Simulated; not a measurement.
# SiPH₃ (singlet): one geometry, many settings

What do other methods and options give for SiPH₃ (singlet) at this geometry, and how long do they take?

Method: the settings change from run to run; program: unnamed code, Gaussian basis.

12 further runs of the same task are left out: 3 that didn't finish, 9 set aside as unsound or not needed. Runs told in other sessions of the task aren't counted.

## (1) The system

The geometry is a PBE0/def2-TZVP stationary point (not a proven minimum).

5 atoms, charge 0, spin multiplicity 1.

Atoms are counted from 1 here; the program's logs count them from 0.

Bond lengths: Si1–P2 2.059 Å, Si1–H4 1.496 Å, Si1–H5 1.496 Å, P2–H3 1.543 Å. Angles: P2–Si1–H4 127.0°, P2–Si1–H5 127.0°, H4–Si1–H5 105.1°, Si1–P2–H3 56.5°.

Coordinates:

```
atom    x (Å)    y (Å)    z (Å)
 Si1  -0.0282   0.0000   1.0177
  P2  -0.0215   0.0000  -1.0416
  H3   1.2627   0.0000  -0.1869
  H4   0.0919   1.1877   1.9190
  H5   0.0919  -1.1877   1.9190
```

## (2) BCCD/6-31G

in.yaml

```yaml
crystal:
  periodic: [false, false, false]
  atoms:
    - {symbol: Si, position_ang: [-0.028171, 0.000000, 1.017664]}
    - {symbol: P, position_ang: [-0.021527, 0.000000, -1.041584]}
    - {symbol: H, position_ang: [1.262650, 0.000001, -0.186858]}
    - {symbol: H, position_ang: [0.091917, 1.187655, 1.919027]}
    - {symbol: H, position_ang: [0.091918, -1.187654, 1.919027]}
basis:
  gaussian: {orbitals: 6-31G}
magnetization: {spin_polarized: false}
hamiltonian: {xc: {name: PBE0}}
correlation: {method: bccd, electrons: outside_noble_gas}
scf: {lower_state_search: full}
```

Launch:

```bash
dft run in.yaml --threads 1 --pin off --events-out ev --progress --plain --max-ram 2393MiB
```

Log:

```text
Functional definition: PBE0
  name "PBE0"
  cite "Adamo & Barone, J. Chem. Phys. 110, 6158 (1999) doi:10.1063/1.478522"
  cite "Perdew, Burke & Ernzerhof, Phys. Rev. Lett. 77, 3865 (1996) doi:10.1103/PhysRevLett.77.3865"
  parent pbe
  parameter a = 0.25
  parameter kappa = 0.804
  parameter beta = 0.06672455060314922
  exchange = (1 - a)*pbe_x(kappa = kappa, mu = beta*pi^2/3) + a*exact_x
  correlation = pbe_c(beta = beta)
376 factors; integrals over basis functions are off by at most 2.7e-4 eV
mean field evaluation 1: about -17202.0053 eV, gradient 1.5e1 eV
mean field evaluation 2: about -17202.0025 eV, gradient 1.5e1 eV
mean field evaluation 4: about -17202.8911 eV, gradient 1.3e0 eV
mean field evaluation 8: about -17202.9004 eV, gradient 6.5e-3 eV
mean field evaluation 16: about -17202.9004 eV, gradient 6.7e-6 eV
mean field -17202.90040977 eV, -632.1949295144 hartree, gradient 6.7e-6 eV, S^2 0.000000; 0 other end points of the search recorded, 0 dependent functions left out
10 core orbitals not correlated: weight in the atoms' cores, before any rotation towards them, 1.000 or more for the frozen orbitals, at most 0.000 for the correlated occupied ones
reference -17175.46802499 eV, -631.1868079679 hartree; 6, 6 occupied and 16, 16 virtual orbitals, 376 factors
second order -3.12762935 eV of doubles, -0.17122891 eV of singles
cycle   1  -3.62782780 eV  change   -3.4e-1 eV  update   7.1e-2
cycle   2  -3.77967317 eV  change   -1.5e-1 eV  update   2.2e-2
cycle   3  -3.83546782 eV  change   -5.6e-2 eV  update   9.5e-3
cycle   4  -3.83758780 eV  change   -2.1e-3 eV  update   2.0e-3
cycle   5  -3.83724036 eV  change    3.5e-4 eV  update   6.9e-4
cycle   6  -3.83716758 eV  change    7.3e-5 eV  update   2.2e-4
cycle   7  -3.83716216 eV  change    5.4e-6 eV  update   6.6e-5
cycle   8  -3.83716581 eV  change   -3.7e-6 eV  update   2.4e-5
cycle   9  -3.83716659 eV  change   -7.7e-7 eV  update   9.2e-6
Total energy: -17179.30519157 eV, -631.3278212390 hartree
```

Run time: 1 s. Hardware: 1 thread of Arm Neoverse V1, shared host.

From the report: correlation -3.8372 eV; largest double amplitude 0.05.

## (3) BCCD(T) on RHF/6-31G*

in.yaml: that of step 2 with these lines changed.

```diff
@@ -9,6 +9,4 @@
 basis:
-  gaussian: {orbitals: 6-31G}
+  gaussian: {orbitals: "6-31G*"}
 magnetization: {spin_polarized: false}
-hamiltonian: {xc: {name: PBE0}}
-correlation: {method: bccd, electrons: outside_noble_gas}
-scf: {lower_state_search: full}
+correlation: {method: bccd_t, electrons: all}
```

Same command.

Log:

```text
Functional definition: HF
  name "HF"
  cite "Fock, Z. Phys. 61, 126 (1930) doi:10.1007/BF01340294"
  parent pbe
  exchange = exact_x
  correlation = 0
427 factors; integrals over basis functions are off by at most 1.3e-3 eV
mean field evaluation 1: about -17177.1130 eV, gradient 1.5e1 eV
mean field evaluation 2: about -17177.1262 eV, gradient 1.5e1 eV
mean field evaluation 4: about -17178.1473 eV, gradient 1.7e0 eV
mean field evaluation 8: about -17178.1689 eV, gradient 4.8e-4 eV
mean field evaluation 16: about -17178.1501 eV, gradient 1.4e-1 eV
mean field -17178.16886950 eV, -631.2860621732 hartree, gradient 1.7e-6 eV, S^2 0.000000; 0 other end points of the search recorded, 0 dependent functions left out
reference -17178.16886950 eV, -631.2860621732 hartree; 16, 16 occupied and 28, 28 virtual orbitals, 427 factors
second order -5.47424450 eV of doubles, -0.00000000 eV of singles
cycle   1  -6.07747911 eV  change   -6.0e-1 eV  update   7.5e-2
cycle   2  -6.32071473 eV  change   -2.4e-1 eV  update   2.5e-2
cycle   3  -6.35114851 eV  change   -3.0e-2 eV  update   9.8e-3
cycle   4  -6.34730139 eV  change    3.8e-3 eV  update   2.7e-3
cycle   5  -6.34572178 eV  change    1.6e-3 eV  update   9.9e-4
cycle   6  -6.34552830 eV  change    1.9e-4 eV  update   3.1e-4
cycle   7  -6.34547998 eV  change    4.8e-5 eV  update   8.4e-5
cycle   8  -6.34550236 eV  change   -2.2e-5 eV  update   3.1e-5
perturbative correction -0.24443459 eV, -0.0089828055 hartree
Total energy: -17184.75880645 eV, -631.5282378891 hartree
```

Wall time 1 s (1 thread of Arm Neoverse V1, shared host).

From the report: correlation -6.5899 eV; largest double amplitude 0.04.

## (4) MP2 on UHF/cc-pVDZ

in.yaml: that of step 3 with these lines changed.

```diff
@@ -9,4 +9,5 @@
 basis:
-  gaussian: {orbitals: "6-31G*"}
-magnetization: {spin_polarized: false}
-correlation: {method: bccd_t, electrons: all}
+  gaussian: {orbitals: cc-pVDZ, point_charges: [{charge: 1.00, position_ang: [5.243, -0.128, -0.239]}]}
+magnetization: {spin_polarized: true, initial_magnetization: 0}
+correlation: {method: mp2, electrons: outside_noble_gas}
+output: {forces: true}
```

Launched as before.

Log:

```text
Functional definition: HF
  name "HF"
  cite "Fock, Z. Phys. 61, 126 (1930) doi:10.1007/BF01340294"
  parent pbe
  exchange = exact_x
  correlation = 0
505 factors; integrals over basis functions are off by at most 1.2e-3 eV
mean field evaluation 1: about -17178.3600 eV, gradient 9.8e0 eV
mean field evaluation 2: about -17178.3651 eV, gradient 9.8e0 eV
mean field evaluation 4: about -17179.2916 eV, gradient 1.3e0 eV
mean field evaluation 8: about -17179.3128 eV, gradient 3.0e-3 eV
mean field evaluation 16: about -17179.1013 eV, gradient 1.5e0 eV
mean field -17179.31282258 eV, -631.3281016732 hartree, gradient 3.5e-6 eV, S^2 0.000000; 3 other end points of the search recorded, 0 dependent functions left out
10 core orbitals not correlated: weight in the atoms' cores, before any rotation towards them, 1.000 or more for the frozen orbitals, at most 0.000 for the correlated occupied ones
reference -17179.31282258 eV, -631.3281016732 hartree; 6, 6 occupied and 35, 35 virtual orbitals, 505 factors
second order -5.82814063 eV of doubles, -0.00000000 eV of singles
the calculation of the forces begins
Total energy: -17185.14096320 eV, -631.5422818908 hartree
Atom 0 at    -0.028171     0.000000     1.017664 Å, force    -0.234689     0.008781     0.894602 eV/Å
Atom 1 at    -0.021527     0.000000    -1.041584 Å, force     0.004955    -0.004326    -0.952145 eV/Å
Atom 2 at     1.262650     0.000001    -0.186858 Å, force     0.175508     0.001656     0.085432 eV/Å
Atom 3 at     0.091917     1.187655     1.919027 Å, force     0.027278     0.021492     0.010492 eV/Å
Atom 4 at     0.091918    -1.187654     1.919027 Å, force     0.031729    -0.026429     0.012679 eV/Å
Dipole moment:    -0.202303     0.004135     0.501561 e Å
```

Wall time 1.2 s (1 thread of Arm Neoverse V1, shared host).

From the report: ⟨S²⟩ of the determinant 0.000 (pure singlet: 0.00).

## (5) HF/6-31G*

in.yaml: that of step 4 with these lines changed.

```diff
@@ -9,5 +9,6 @@
 basis:
-  gaussian: {orbitals: cc-pVDZ, point_charges: [{charge: 1.00, position_ang: [5.243, -0.128, -0.239]}]}
+  gaussian: {orbitals: "6-31G*"}
 magnetization: {spin_polarized: true, initial_magnetization: 0}
-correlation: {method: mp2, electrons: outside_noble_gas}
-output: {forces: true}
+hamiltonian: {xc: hf, pseudopotentials: {relativity: scalar}}
+scf: {lower_state_search: full}
+output: {forces: true, orbitals: {seedname: orbitals}}
```

The command is unchanged.

Log:

```text
Functional definition: HF
  name "HF"
  cite "Fock, Z. Phys. 61, 126 (1930) doi:10.1007/BF01340294"
  parent pbe
  exchange = exact_x
  correlation = 0
427 factors; integrals over basis functions are off by at most 1.3e-3 eV
mean field evaluation 1: about -17211.8045 eV, gradient 1.0e1 eV
mean field evaluation 2: about -17211.8443 eV, gradient 1.1e1 eV
mean field evaluation 4: about -17212.8692 eV, gradient 1.2e0 eV
mean field evaluation 8: about -17212.8913 eV, gradient 2.9e-3 eV
mean field evaluation 16: about -17212.7277 eV, gradient 1.1e0 eV
mean field evaluation 32: about -17211.6685 eV, gradient 6.1e-1 eV
mean field -17212.89130870 eV, -632.5620882779 hartree, gradient 1.0e-5 eV, S^2 0.000000; 0 other end points of the search recorded, 0 dependent functions left out
the calculation of the forces begins
reference -17212.89130870 eV, -632.5620882779 hartree; 16, 16 occupied and 28, 28 virtual orbitals, 427 factors
Total energy: -17212.89130870 eV, -632.5620882779 hartree
Relativity: scalar
Atom 0 at    -0.028171     0.000000     1.017664 Å, force     0.143330     0.000000     0.567982 eV/Å
Atom 1 at    -0.021527     0.000000    -1.041584 Å, force    -0.130769    -0.000000    -0.159066 eV/Å
Atom 2 at     1.262650     0.000001    -0.186858 Å, force     0.068409     0.000000     0.140141 eV/Å
Atom 3 at     0.091917     1.187655     1.919027 Å, force    -0.040485    -0.276869    -0.274528 eV/Å
Atom 4 at     0.091918    -1.187654     1.919027 Å, force    -0.040485     0.276869    -0.274528 eV/Å
Dipole moment:    -0.070130     0.000000     0.635491 e Å
```

It took 0.63 s on 1 thread of Arm Neoverse V1, shared host.

From the report: ⟨S²⟩ of the determinant 0.000 (pure singlet: 0.00).

## (6) HF/cc-pVDZ

in.yaml: that of step 5 with these lines changed.

```diff
@@ -9,6 +9,5 @@
 basis:
-  gaussian: {orbitals: "6-31G*"}
-magnetization: {spin_polarized: true, initial_magnetization: 0}
-hamiltonian: {xc: hf, pseudopotentials: {relativity: scalar}}
-scf: {lower_state_search: full}
-output: {forces: true, orbitals: {seedname: orbitals}}
+  gaussian: {orbitals: cc-pVDZ}
+magnetization: {spin_polarized: false}
+hamiltonian: {xc: hf}
+output: {orbitals: {seedname: orbitals}}
```

Launched as before.

Log:

```text
Functional definition: HF
  name "HF"
  cite "Fock, Z. Phys. 61, 126 (1930) doi:10.1007/BF01340294"
  parent pbe
  exchange = exact_x
  correlation = 0
505 factors; integrals over basis functions are off by at most 1.2e-3 eV
mean field evaluation 1: about -17178.3363 eV, gradient 1.4e1 eV
mean field evaluation 2: about -17178.3412 eV, gradient 1.4e1 eV
mean field evaluation 4: about -17179.2939 eV, gradient 1.8e0 eV
mean field evaluation 8: about -17179.3159 eV, gradient 4.4e-4 eV
mean field -17179.31590341 eV, -631.3282148919 hartree, gradient 2.1e-5 eV, S^2 0.000000; 0 other end points of the search recorded, 0 dependent functions left out
reference -17179.31590341 eV, -631.3282148919 hartree; 16, 16 occupied and 35, 35 virtual orbitals, 505 factors
Total energy: -17179.31590341 eV, -631.3282148919 hartree
```

Wall time 0.33 s (1 thread of Arm Neoverse V1, shared host).

## (7) MP2 on UHF/6-31G*

in.yaml: that of step 6 with these lines changed.

```diff
@@ -9,5 +9,6 @@
 basis:
-  gaussian: {orbitals: cc-pVDZ}
-magnetization: {spin_polarized: false}
-hamiltonian: {xc: hf}
-output: {orbitals: {seedname: orbitals}}
+  gaussian: {orbitals: "6-31G*"}
+magnetization: {spin_polarized: true, initial_magnetization: 0}
+correlation: {method: mp2, electrons: outside_noble_gas}
+scf: {lower_state_search: light}
+output: {forces: true}
```

The command is unchanged.

Log:

```text
Functional definition: HF
  name "HF"
  cite "Fock, Z. Phys. 61, 126 (1930) doi:10.1007/BF01340294"
  parent pbe
  exchange = exact_x
  correlation = 0
427 factors; integrals over basis functions are off by at most 1.3e-3 eV
mean field evaluation 1: about -17177.0793 eV, gradient 1.0e1 eV
mean field evaluation 2: about -17177.1197 eV, gradient 1.1e1 eV
mean field evaluation 4: about -17178.1465 eV, gradient 1.2e0 eV
mean field evaluation 8: about -17178.1689 eV, gradient 2.9e-3 eV
mean field evaluation 16: about -17176.9554 eV, gradient 1.9e-4 eV
mean field evaluation 32: about -17178.1686 eV, gradient 7.4e-2 eV
mean field -17178.16886950 eV, -631.2860621732 hartree, gradient 5.7e-6 eV, S^2 0.000000; 5 other end points of the search recorded, 0 dependent functions left out
10 core orbitals not correlated: weight in the atoms' cores, before any rotation towards them, 1.000 or more for the frozen orbitals, at most 0.000 for the correlated occupied ones
reference -17178.16886950 eV, -631.2860621732 hartree; 6, 6 occupied and 28, 28 virtual orbitals, 427 factors
second order -4.88434310 eV of doubles, -0.00000000 eV of singles
the calculation of the forces begins
Total energy: -17183.05321260 eV, -631.4655584714 hartree
Atom 0 at    -0.028171     0.000000     1.017664 Å, force     0.075532     0.000000     0.266346 eV/Å
Atom 1 at    -0.021527     0.000000    -1.041584 Å, force    -0.073200    -0.000000    -0.294075 eV/Å
Atom 2 at     1.262650     0.000001    -0.186858 Å, force     0.005660     0.000000     0.115602 eV/Å
Atom 3 at     0.091917     1.187655     1.919027 Å, force    -0.003996    -0.036502    -0.043937 eV/Å
Atom 4 at     0.091918    -1.187654     1.919027 Å, force    -0.003996     0.036502    -0.043937 eV/Å
Dipole moment:    -0.008675     0.000000     0.552858 e Å
```

Wall time 0.96 s (1 thread of Arm Neoverse V1, shared host).

From the report: ⟨S²⟩ of the determinant 0.000 (pure singlet: 0.00).

## (8) MP2 on RHF/def2-SVP

in.yaml: that of step 7 with these lines changed.

```diff
@@ -9,6 +9,4 @@
 basis:
-  gaussian: {orbitals: "6-31G*"}
-magnetization: {spin_polarized: true, initial_magnetization: 0}
-correlation: {method: mp2, electrons: outside_noble_gas}
-scf: {lower_state_search: light}
-output: {forces: true}
+  gaussian: {orbitals: def2-SVP}
+magnetization: {spin_polarized: false}
+correlation: {method: mp2, electrons: all}
```

Same command.

Log:

```text
Functional definition: HF
  name "HF"
  cite "Fock, Z. Phys. 61, 126 (1930) doi:10.1007/BF01340294"
  parent pbe
  exchange = exact_x
  correlation = 0
481 factors; integrals over basis functions are off by at most 1.2e-3 eV
mean field evaluation 1: about -17172.9007 eV, gradient 1.4e1 eV
mean field evaluation 2: about -17172.9019 eV, gradient 1.4e1 eV
mean field evaluation 4: about -17173.8464 eV, gradient 1.8e0 eV
mean field evaluation 8: about -17173.8681 eV, gradient 5.2e-2 eV
mean field -17173.86814924 eV, -631.1280136186 hartree, gradient 9.1e-7 eV, S^2 0.000000; 0 other end points of the search recorded, 0 dependent functions left out
reference -17173.86814924 eV, -631.1280136186 hartree; 16, 16 occupied and 35, 35 virtual orbitals, 481 factors
second order -6.27933340 eV of doubles, -0.00000000 eV of singles
Total energy: -17180.14748263 eV, -631.3587748646 hartree
```

Wall time 0.3 s (1 thread of Arm Neoverse V1, shared host).

## (9) CISD/cc-pVDZ

in.yaml: that of step 8 with these lines changed.

```diff
@@ -9,4 +9,4 @@
 basis:
-  gaussian: {orbitals: def2-SVP}
-magnetization: {spin_polarized: false}
-correlation: {method: mp2, electrons: all}
+  gaussian: {orbitals: cc-pVDZ}
+correlation: {active_space: {ras: {orbitals: [6, 0, 35], electrons: 12, max_holes: 2, max_particles: 2}, fixed_orbitals: true}}
+output: {forces: true}
```

Same command.

Log:

```text
Functional definition: HF
  name "HF"
  cite "Fock, Z. Phys. 61, 126 (1930) doi:10.1007/BF01340294"
  parent pbe
  exchange = exact_x
  correlation = 0
505 factors; integrals over basis functions are off by at most 1.2e-3 eV
mean field evaluation 1: about -17178.3363 eV, gradient 1.4e1 eV
mean field evaluation 2: about -17178.3412 eV, gradient 1.4e1 eV
mean field evaluation 4: about -17179.2939 eV, gradient 1.8e0 eV
mean field evaluation 8: about -17179.3159 eV, gradient 4.4e-4 eV
mean field -17179.31590341 eV, -631.3282148918 hartree, gradient 1.4e-6 eV, S^2 0.000000; 0 other end points of the search recorded, 0 dependent functions left out
reference -17179.31590341 eV, -631.3282148918 hartree; 16, 16 occupied and 35, 35 virtual orbitals, 505 factors
state -17185.52314897 eV, -631.5563269587 hartree
the calculation of the forces begins
Total energy: -17185.52314897 eV, -631.5563269587 hartree
Atom 0 at    -0.028171     0.000000     1.017664 Å, force     0.022229     0.000000     0.675319 eV/Å
Atom 1 at    -0.021527     0.000000    -1.041584 Å, force    -0.156023    -0.000000    -0.820543 eV/Å
Atom 2 at     1.262650     0.000001    -0.186858 Å, force     0.133179     0.000000     0.127645 eV/Å
Atom 3 at     0.091917     1.187655     1.919027 Å, force     0.000308    -0.008676     0.008789 eV/Å
Atom 4 at     0.091918    -1.187654     1.919027 Å, force     0.000308     0.008676     0.008789 eV/Å
Dipole moment:    -0.019892     0.000000     0.488674 e Å
```

It took 2 s on 1 thread of Arm Neoverse V1, shared host.

From the report: 31,407 determinants.

## (10) CCSD on UHF/6-31G

in.yaml: that of step 9 with these lines changed.

```diff
@@ -9,4 +9,4 @@
 basis:
-  gaussian: {orbitals: cc-pVDZ}
-correlation: {active_space: {ras: {orbitals: [6, 0, 35], electrons: 12, max_holes: 2, max_particles: 2}, fixed_orbitals: true}}
-output: {forces: true}
+  gaussian: {orbitals: 6-31G}
+magnetization: {spin_polarized: true, initial_magnetization: 0}
+correlation: {method: ccsd, electrons: outside_noble_gas}
```

Launched as before.

Log:

```text
Functional definition: HF
  name "HF"
  cite "Fock, Z. Phys. 61, 126 (1930) doi:10.1007/BF01340294"
  parent pbe
  exchange = exact_x
  correlation = 0
376 factors; integrals over basis functions are off by at most 2.7e-4 eV
mean field evaluation 1: about -17174.5855 eV, gradient 1.1e1 eV
mean field evaluation 2: about -17174.5904 eV, gradient 1.1e1 eV
mean field evaluation 4: about -17175.7126 eV, gradient 9.8e-1 eV
mean field evaluation 8: about -17175.7307 eV, gradient 6.8e-3 eV
mean field evaluation 16: about -17175.7209 eV, gradient 2.5e-1 eV
mean field evaluation 32: about -17175.5419 eV, gradient 1.4e0 eV
mean field evaluation 64: about -17169.9417 eV, gradient 1.6e0 eV
mean field evaluation 96: about -17175.7307 eV, gradient 1.5e-2 eV
mean field evaluation 128: about -17174.5444 eV, gradient 2.0e0 eV
mean field -17175.73067223 eV, -631.1964600760 hartree, gradient 2.9e-6 eV, S^2 0.000000; 6 other end points of the search recorded, 0 dependent functions left out
determinant -17175.73067223 eV, -631.1964600760 hartree, with singles and doubles -17179.37922770 eV, -631.3305420166 hartree
determinant -17174.71639216 eV, -631.1591859710 hartree, with singles and doubles -17178.10125396 eV, -631.2835773476 hartree
10 core orbitals not correlated: weight in the atoms' cores, before any rotation towards them, 1.000 or more for the frozen orbitals, at most 0.000 for the correlated occupied ones
reference -17175.73067223 eV, -631.1964600760 hartree; 6, 6 occupied and 16, 16 virtual orbitals, 376 factors
second order -2.95109589 eV of doubles, -0.00000000 eV of singles
cycle   1  -3.64853634 eV  change    1.9e-5 eV  update   2.8e-4
cycle   2  -3.64848573 eV  change    5.1e-5 eV  update   1.7e-4
cycle   3  -3.64847576 eV  change    1.0e-5 eV  update   6.7e-5
cycle   4  -3.64848890 eV  change   -1.3e-5 eV  update   2.1e-5
cycle   5  -3.64850512 eV  change   -1.6e-5 eV  update   5.9e-6
cycle   6  -3.64850794 eV  change   -2.8e-6 eV  update   2.3e-6
Total energy: -17179.37918017 eV, -631.3305402699 hartree
```

Run time: 1.1 s. Hardware: 1 thread of Arm Neoverse V1, shared host.

From the report: ⟨S²⟩ of the determinant 0.000 (pure singlet: 0.00); correlation -3.6485 eV; T1 0.015; largest double amplitude 0.05.

## (11) All runs side by side


```
                                     level         correlated  functions  energy (eV)  from RCCSDT(Q) (meV)    time
             BCCD/6-31G (on PBE0 orbitals)  outside noble gas         32  -17179.3052                           1 s
                     BCCD(T) on RHF/6-31G*                all         44  -17184.7588                           1 s
MP2 on UHF/cc-pVDZ (beside a point charge)  outside noble gas         51  -17185.1410                         1.2 s
                HF/6-31G* (relativity set)                            44  -17212.8913                        0.63 s
                                HF/cc-pVDZ                            51  -17179.3159                7128.9  0.33 s
                         MP2 on UHF/6-31G*  outside noble gas         44  -17183.0532                        0.96 s
                       MP2 on RHF/def2-SVP                all         51  -17180.1475                         0.3 s
                              CISD/cc-pVDZ            valence         51  -17185.5231                           2 s
                         CCSD on UHF/6-31G  outside noble gas         32  -17179.3792                         1.1 s
```

## (12) Results

| quantity | value |
| --- | --- |
| runs | 9 |
| quickest | MP2 on RHF/def2-SVP, 0.3 s |
| slowest | CISD/cc-pVDZ, 2 s |

What this shows: Total energies in different bases, with other cores or another treatment of relativity can't be set against each other. CISD/cc-pVDZ took 7 times as long as MP2 on RHF/def2-SVP; the jobs differ in more than the method. Hartree-Fock, CASSCF and CASCI lack dynamic correlation by design.
